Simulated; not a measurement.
## Rock-salt LiI, band gap

Reference value: 6.4 eV (measured, temperature not stated, no zero-point or thermal correction, sources range from 6.10 to 6.40; as tabulated in Aguado et al. (1998), arXiv:cond-mat/9809176).

| level (code) | value (eV) |
|---|---|
| LDA+SOC | … |
| PBE+SOC | 3.92 (direct) |
| PBEsol+SOC | 3.77 (direct) |
| r²SCAN+SOC | 4.66 (indirect) |
| HSE06+SOC | 4.91 (direct) |

Question: Fill in the missing entries.

Answer: 
- LDA+SOC, value (eV): 3.68 (direct)

Differences against the reference: LDA+SOC -2.72 eV, PBE+SOC -2.48 eV, PBEsol+SOC -2.63 eV, r²SCAN+SOC -1.74 eV, HSE06+SOC -1.49 eV.

The best agreement in this table is that of HSE06+SOC (-1.49 eV). Farthest off: LDA+SOC (-2.72 eV), PBEsol+SOC (-2.63 eV). No level tried lands within 1 eV. All 5 levels lie below the reference.

Semilocal Kohn–Sham gaps run low as a rule, and all computed values are for a static lattice, while measured ones hold electron–phonon shifts unless said otherwise.  Values are at the measured cell. Cutoffs and k meshes differ between the levels. The program's density-functional and Hartree–Fock values are scalar-relativistic unless marked +SOC, with PAW data made under PBE.

Differences are worked out from the printed values.
